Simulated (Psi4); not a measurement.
# CH3F (fluoromethane): SVWN5/def2-TZVPP

Aim: the vertical singlet–triplet gap of CH3F (fluoromethane) at SVWN5/def2-TZVPP, from 2 runs. 

The results are computed with Psi4 1.11.

3 further runs of the same task are left out: 2 that didn't finish, 1 set aside as unsound or not needed.

**What was measured.**

NIST CCCBDB quotes, for the gas: dipole moment 1.85 D.

How close the calculation comes is told below.

## (1) The molecule

CH3F: 5 atoms, total charge 0, spin state singlet. As SMILES, `CF`. The coordinates come from a PBE0-D4/def2-TZVP relaxation.

Bond lengths: C1–F2 1.376 Å, C1–H3 1.092 Å, C1–H4 1.092 Å, C1–H5 1.092 Å. Angles: F2–C1–H3 109.1°, F2–C1–H4 109.1°, F2–C1–H5 109.1°, H3–C1–H4 109.9°, H3–C1–H5 109.9°, H4–C1–H5 109.9°.

## (2) A single-point energy at SVWN5/def2-TZVPP

The input, input.dat:

```
memory 1600 mb

molecule mol {
  0 1
  C     -0.09580911     0.06217199     0.01473986
  F      2.06754935    -1.34265041    -0.31860782
  H     -1.73609139    -1.18466931    -0.10960412
  H     -0.19804330     1.50422200    -1.45886857
  H     -0.03741658     0.96092573     1.87215167
  units bohr
  symmetry c1
}

set {
  basis                def2-TZVPP
  puream               true
  e_convergence        1e-09
  d_convergence        1e-08
  scf_type             pk
  dft_radial_points    99
  dft_spherical_points 590
}

e_tot, wfn = energy('scf', dft_functional={"name": "SVWN5", "x_functionals": {"LDA_X": {}}, "c_functionals": {"LDA_C_VWN": {}}}, return_wfn=True)
print_variables()
```

Started as:

```console
$ psi4 -n 1 input.dat output.dat
```

output.dat:

```text
[...]
  Running in c1 symmetry.
[...]
  Nuclear repulsion =   37.451250130287569
[...]
  Multiplicity = 1
[...]
  Nalpha       = 9
  Nbeta        = 9
[...]
    Number of basis functions: 104
[...]
   @RKS iter   1:  -138.57395012160063   -1.73144e-01   6.33277e-03 DIIS/ADIIS
[...]
   @RKS iter  10:  -138.77822508409315   -1.84741e-12   2.79308e-09 DIIS
[...]
    Orbital Energies [Eh]
    ---------------------
    Doubly Occupied:
       1A    -24.077886     2A     -9.846921     3A     -1.086970
       4A     -0.630829     5A     -0.447085     6A     -0.432142
       7A     -0.432127     8A     -0.295939     9A     -0.295930
[...]
  @RKS Final Energy:  -138.77822508409315
   => Energetics <=
    Nuclear Repulsion Energy =             37.4512501302875691
    One-Electron Energy =                -266.5027565798240516
    Two-Electron Energy =                 106.1853711893206764
    DFT Exchange-Correlation Energy =     -15.9120898238773520
    Empirical Dispersion Energy =           0.0000000000000000
    VV10 Nonlocal Energy =                  0.0000000000000000
    Total Energy =                       -138.7782250840931511
[...]
 Multipole Moments:
 ------------------------------------------------------------------------------------
     Multipole            Electronic (a.u.)      Nuclear  (a.u.)        Total (a.u.)
 ------------------------------------------------------------------------------------
 L = 1.  Multiply by 2.5417464519 to convert [e a0] to [Debye]
 Dipole X            :          2.4921230           -3.0609235           -0.5688005
 Dipole Y            :         -1.6184834            1.9878344            0.3693510
 Dipole Z            :         -0.3839865            0.4716312            0.0876447
 Magnitude           :                                                    0.6838390
[...]
```

It took 11 s on 1 thread of AMD EPYC 7R43 (Zen 3), shared host; peak memory 0.64 GiB.

## (3) The triplet

The input, ch3f.xyz:

```xyz
5
CH3F
C     -0.050700     0.032900     0.007800
F      1.094100    -0.710500    -0.168600
H     -0.918700    -0.626900    -0.058000
H     -0.104800     0.796000    -0.772000
H     -0.019800     0.508500     0.990700
```

The input, job.py:

```python
import psi4

psi4.set_memory('1600 MB')
psi4.set_num_threads(1)
psi4.set_output_file('output.dat', False)

with open('ch3f.xyz') as f:
    atoms = ''.join(f.readlines()[2:])
molecule = psi4.geometry('0 3\n' + atoms + 'symmetry c1')

psi4.set_options({
    'basis': 'def2-TZVPP',
    'reference': 'uks',
    'puream': True,
    'e_convergence': 1e-09,
    'd_convergence': 1e-06,
    'scf_type': 'pk',
    'dft_radial_points': 99,
    'dft_spherical_points': 590,
    'maxiter': 100,
    'soscf': True,
    'soscf_start_convergence': 0.001,
})

energy_value, wavefunction = psi4.energy("scf", dft_functional={"name": "SVWN5", "x_functionals": {"LDA_X": {}}, "c_functionals": {"LDA_C_VWN": {}}}, molecule=molecule, return_wfn=True)
psi4.oeprop(wavefunction, "QUADRUPOLE", "MAYER_INDICES", "LOWDIN_CHARGES", title="SCF")
print(f'total energy {energy_value:.8f} hartree = {energy_value * 27.211386:.5f} eV')
```

Started as:

```console
$ python job.py
```

output.dat:

```text
[...]
  Running in c1 symmetry.
[...]
  Nuclear repulsion =   37.451250055602642
[...]
  Multiplicity = 3
[...]
  Nalpha       = 10
  Nbeta        = 8
[...]
    Number of basis functions: 104
[...]
   @UKS iter   1:  -138.09531009313210    3.05496e-01   8.18630e-03 ADIIS/DIIS
[...]
   @UKS iter  20:  -138.45668059039605   -7.74776e-10   2.41852e-07 SOKS, nmicro=conv
[...]
   @S^2 Observed:                2.001530835E+00
[...]
    Orbital Energies [Eh]
    ---------------------
    Alpha Occupied:
       1A    -24.192771     2A     -9.884640     3A     -1.182067
       4A     -0.695046     5A     -0.529499     6A     -0.518908
       7A     -0.491412     8A     -0.396522     9A     -0.359268
      10A     -0.024015
    Alpha Virtual:
      11A      0.008164    12A      0.053224    13A      0.064459
      14A      0.140093    15A      0.143491    16A      0.189567
      17A      0.255814    18A      0.349331    19A      0.368530
      20A      0.383240    21A      0.408892    22A      0.424747
      23A      0.447363    24A      0.607466    25A      0.621230
[...]
  @UKS Final Energy:  -138.45668059039605
   => Energetics <=
    Nuclear Repulsion Energy =             37.4512500556026424
    One-Electron Energy =                -265.1403186358371045
    Two-Electron Energy =                 105.0205915877537990
    DFT Exchange-Correlation Energy =     -15.7882035979153983
    Empirical Dispersion Energy =           0.0000000000000000
    VV10 Nonlocal Energy =                  0.0000000000000000
    Total Energy =                       -138.4566805903960471
[...]
 Multipole Moments:
 ------------------------------------------------------------------------------------
     Multipole            Electronic (a.u.)      Nuclear  (a.u.)        Total (a.u.)
 ------------------------------------------------------------------------------------
 L = 1.  Multiply by 2.5417464519 to convert [e a0] to [Debye]
 Dipole X            :          2.4512390           -3.0609235           -0.6096846
 Dipole Y            :         -1.8956106            1.9878344            0.0922238
 Dipole Z            :         -0.0505238            0.4716312            0.4211074
 Magnitude           :                                                    0.7466940
 L = 2.  Multiply by 1.3450342976 to convert [e a0^2] to [Debye ang]
 Quadrupole XX       :        -37.4115502           27.7712339           -9.6403163
 Quadrupole XY       :         14.5964781          -14.3278236            0.2686544
[...]
```

The script printed:

```text
total energy -138.45668059 hartree = -3767.59818 eV
```

Wall time 3.3 min (1 thread of AMD EPYC 7R43 (Zen 3), shared host); peak memory 0.64 GiB.

## (4) Summary of results

Level: SVWN5/def2-TZVPP.

| quantity | value |
| --- | --- |
| singlet: total energy | -138.77823 Eh |
| singlet: dipole moment | 1.74 D |
| singlet: HOMO energy | -8.05 eV |
| singlet: LUMO energy | 0.66 eV |
| singlet: HOMO–LUMO gap | 8.72 eV |
| triplet: total energy | -138.45668 Eh |
| triplet: dipole moment | 1.90 D |
| triplet: HOMO energy (highest over α and β) | -0.65 eV |
| triplet: ⟨S²⟩ | 2.002 |
| vertical energy of the triplet above the singlet | 8.750 eV |

In words: At this shape the triplet lies 8.75 eV (202 kcal/mol) above the singlet. At SVWN5/def2-TZVPP: Experiment gives 1.85 D for the dipole moment (NIST CCCBDB), so the computed value is 0.11 D (6 %) too low.
